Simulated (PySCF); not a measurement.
# One shape, several levels: Li2 (lithium dimer)

Wanted: a comparison of 6 runs (PBE/6-31G, SVWN5/6-31G, UPBE0/6-31G, CCSDTQ/6-31G, NEVPT2(2,2)/6-31G, NEVPT2(6,8)/6-31G) of Li2 (lithium dimer). The job is set up through a Python script.

The calculation is run with PySCF 2.14.0.

1 further run of the same task is left out (set aside as unsound or not needed).

**1. Starting point**

The species is Li2 (2 atoms), meant as a singlet with charge 0. As SMILES, `[Li][Li]`. The Li1–Li2 distance was set to 3.207 Å, away from the relaxed value.

Bond lengths: Li1–Li2 3.207 Å.

**2. A single-point energy at PBE/6-31G (run 1)**

The input, input.py:

```python
from pyscf import gto, dft

mol = gto.M(
    atom=[
    ('Li', (0.000000, 0.000000, -0.534600)),
    ('Li', (0.000000, 0.000000, 2.672900)),
],
    charge=0,
    max_memory=1860,
    basis='6-31g',
    verbose=3,
)

mf = dft.RKS(mol)
mf.xc = 'pbe'
mf.conv_tol = 1e-10
mf.grids.level = 5
mf.kernel()
if not mf.converged:
    mf = mf.newton().run(mf.mo_coeff, mf.mo_occ)

e_tot = mf.e_tot
print('Final energy', e_tot)
```

Command:

```console
OMP_NUM_THREADS=1 python input.py
```

Standard output:

```text
converged SCF energy = -14.9469126009036
Final energy -14.946912600903621
```

Wall time 1.3 s (1 thread of Arm Neoverse V1, shared host); peak memory 0.16 GiB.

**3. The energy at SVWN5/6-31G (run 2)**

The input, geometry.xyz:

```xyz
2

Li     0.000000     0.000000    -0.534600
Li     0.000000     0.000000     2.672900
```

The input, input.py:

```python
from pyscf import gto, dft

molecule = gto.M(
    atom='geometry.xyz',
    basis='6-31g',
    verbose=4,
    max_memory=1860,
)

mf = dft.RKS(molecule, xc='svwn')
mf.grids.level = 5
mf.conv_tol = 1e-10
mf.kernel()
if not mf.converged:
    mf = mf.newton().run(mf.mo_coeff, mf.mo_occ)

etot = mf.e_tot
print('Final energy', etot)
```

Command:

```console
OMP_NUM_THREADS=1 python input.py
```

Standard output:

```text
PySCF version 2.14.0

[INPUT] num. atoms = 2
[INPUT] num. electrons = 6
[INPUT] charge = 0
[INPUT] spin (= nelec alpha-beta = 2S) = 0
[INPUT] symmetry False subgroup None
[INPUT] Mole.unit = angstrom
[INPUT] Symbol           X                Y                Z      unit          X                Y                Z       unit  Magmom
[INPUT]  1 Li     0.000000000000   0.000000000000  -0.534600000000 AA    0.000000000000   0.000000000000  -1.010247586192 Bohr   0.0
[INPUT]  2 Li     0.000000000000   0.000000000000   2.672900000000 AA    0.000000000000   0.000000000000   5.051048958350 Bohr   0.0

nuclear repulsion = 1.48483083344661
number of shells = 10
number of NR pGTOs = 44
number of NR cGTOs = 18
basis = 6-31g
ecp = {}

******** <class 'pyscf.dft.rks.RKS'> ********
method = RKS
initial guess = minao
damping factor = 0
level_shift factor = 0
DIIS = <class 'pyscf.scf.diis.CDIIS'>
diis_start_cycle = 1
diis_space = 8
diis_damp = 0
SCF conv_tol = 1e-10
SCF conv_tol_grad = None
SCF max_cycles = 50
direct_scf = True
direct_scf_tol = 1e-13
XC library pyscf.dft.libxc version 7.0.0
    S. Lehtola, C. Steigemann, M. J.T. Oliveira, and M. A.L. Marques.,  SoftwareX 7, 1–5 (2018)
XC functionals = svwn
    P. A. M. Dirac.,  Math. Proc. Cambridge Philos. Soc. 26, 376 (1930)
    F. Bloch.,  Z. Phys. 57, 545 (1929)
    S. H. Vosko, L. Wilk, and M. Nusair.,  Can. J. Phys. 58, 1200 (1980)
radial grids:
    Treutler-Ahlrichs [JCP 102, 346 (1995); DOI:10.1063/1.469408] (M4) radial grids

becke partition: Becke, JCP 88, 2547 (1988); DOI:10.1063/1.454033
pruning grids: <function nwchem_prune>
grids dens level: 5
symmetrized grids: False
atomic radii adjust function: <function treutler_atomic_radii_adjust>
small_rho_cutoff = 0
Set gradient conv threshold to 1e-05
Initial guess from minao.
tot grids = 83152
init E= -14.6833983935393
  HOMO = -0.139776676993155  LUMO = -0.0822285837848074  gap/eV = 1.56596
cycle= 1 E= -14.7080948891666  delta_E= -0.0247  |g|= 0.0494  |ddm|= 0.725
  HOMO = -0.0932451855288993  LUMO = -0.059446626384361  gap/eV = 0.91971
cycle= 2 E= -14.7107161196798  delta_E= -0.00262  |g|= 0.0365  |ddm|=  0.5
  HOMO = -0.112903699633385  LUMO = -0.0706275466913328  gap/eV = 1.15039
cycle= 3 E= -14.7138872791396  delta_E= -0.00317  |g|= 0.00109  |ddm|= 0.224
  HOMO = -0.113056807855414  LUMO = -0.0713230698507281  gap/eV = 1.13563
cycle= 4 E= -14.7138913510475  delta_E= -4.07e-06  |g|= 0.000194  |ddm|= 0.00632
  HOMO = -0.113172372575941  LUMO = -0.0714699177201409  gap/eV = 1.13478
cycle= 5 E= -14.7138914167429  delta_E= -6.57e-08  |g|= 7.93e-06  |ddm|= 0.00179
  HOMO = -0.113181917943635  LUMO = -0.0714825065446096  gap/eV = 1.13470
cycle= 6 E= -14.7138914169088  delta_E= -1.66e-10  |g|= 3.03e-07  |ddm|= 8.84e-05
  HOMO = -0.113182100839672  LUMO = -0.0714826666347961  gap/eV = 1.13470
cycle= 7 E= -14.7138914169091  delta_E= -2.17e-13  |g|= 1.74e-08  |ddm|= 2.53e-06
  HOMO = -0.113182091514276  LUMO = -0.0714826687571991  gap/eV = 1.13470
Extra cycle  E= -14.7138914169091  delta_E=    0  |g|= 1.41e-08  |ddm|= 1.66e-07
converged SCF energy = -14.7138914169091
Final energy -14.713891416909052
```

Wall time 1.2 s (1 thread of Arm Neoverse V1, shared host); peak memory 0.13 GiB.

Runs 3 to 5 aren't shown in full; the table further down has their settings and results.

**4. The energy at NEVPT2(6,8)/6-31G (run 6)**

The input, run.py:

```python
import numpy
from pyscf import gto, scf, mp, mcscf, mrpt

mol = gto.Mole()
mol.atom = '''
Li     0.000000     0.000000    -1.010248
Li     0.000000     0.000000     5.051049
'''
mol.unit = 'bohr'
mol.verbose = 3
mol.charge = 0
mol.max_memory = 1860
mol.basis = '6-31g'
mol.build()

mf = mol.RHF()
mf.conv_tol = 1e-10
mf.kernel()
if not mf.converged:
    mf = mf.newton().run(mf.mo_coeff, mf.mo_occ)

pt = mp.MP2(scf.addons.convert_to_uhf(mf)).run()
noons, natorbs = mcscf.addons.make_natural_orbitals(pt)
print('natural occupations', numpy.round(noons[:40], 4))
cas = mcscf.CASSCF(mf, 8, 6)
cas.fix_spin_(ss=0.0)
cas.natorb = True
cas.kernel(natorbs)
e_pt2 = mrpt.NEVPT(cas).kernel()
e_final = cas.e_tot + e_pt2
print('E = %.10f Eh' % e_final)
```

Command:

```console
OMP_NUM_THREADS=1 python run.py
```

Standard output:

```text
converged SCF energy = -14.8630189523929
E(UMP2) = -14.8793105866135  E_corr = -0.0162916342205654
E(SCS-UMP2) = -14.8825183874725  E_corr = -0.0194994350795341
natural occupations [1.9999e+00 1.9999e+00 1.9380e+00 2.2500e-02 1.2100e-02 1.2100e-02
 9.7000e-03 1.8000e-03 1.8000e-03 9.0000e-04 7.0000e-04 2.0000e-04
 2.0000e-04 1.0000e-04 1.0000e-04 1.0000e-04 1.0000e-04 0.0000e+00]
CASSCF energy = -14.8895972713698
CASCI E = -14.8895972713698  E(CI) = -16.3744279932433  S^2 = 0.0000000
Sr    (-1)',   E = -0.00022846183900
Si    (+1)',   E = -0.00000000000000
Sijrs (0)  ,   E = 0.00000000000000
Sijr  (+1) ,   E = -0.00000000000000
Srsi  (-1) ,   E = -0.00000000000000
Srs   (-2) ,   E = -0.00017376407378
Sij   (+2) ,   E = 0.00000000000000
Sir   (0)' ,   E = -0.00000000000000
Nevpt2 Energy = -0.000402225912781
E = -14.8899994973 Eh
```

It took 2.2 s on 1 thread of Arm Neoverse V1, shared host; peak memory 0.13 GiB.

**5. Overview of the runs**

```
run              level  follow instability  integration grid  energy (Eh)  dipole moment (D) of the reference  HOMO energy (eV)  LUMO energy (eV)  wall time
  1          PBE/6-31G                   –                 5   -14.946913                                0.00             -3.09             -1.94      1.3 s
  2        SVWN5/6-31G                   –                 5   -14.713891                                0.00             -3.08             -1.95      1.2 s
  3        UPBE0/6-31G                 yes                 5   -14.956375                                0.00             -3.59             -1.45      3.6 s
  4       CCSDTQ/6-31G                   –                 –   -14.890193                                0.00             -4.56              0.27       79 s
  5  NEVPT2(2,2)/6-31G                   –                 –   -14.881698                                0.00             -4.56              0.27     0.89 s
  6  NEVPT2(6,8)/6-31G                   –                 –   -14.889999                                0.00             -4.56              0.27      2.2 s
```

**6. Summary of results**

```
                                    quantity         value
                         run 6: total energy  -14.89000 Eh
 run 6: dipole moment (Hartree–Fock density)        0.00 D
  run 6: HOMO energy (Hartree–Fock orbitals)      -4.56 eV
  run 6: LUMO energy (Hartree–Fock orbitals)       0.27 eV
run 6: HOMO–LUMO gap (Hartree–Fock orbitals)       4.83 eV
```

What this shows: Over runs 1, 2, 3 the HOMO–LUMO gap runs from 1.13 eV (SVWN5/6-31G) to 2.13 eV (UPBE0/6-31G). Totals of different functionals can't be ranked against each other. All runs together took 88 s, the longest 79 s.
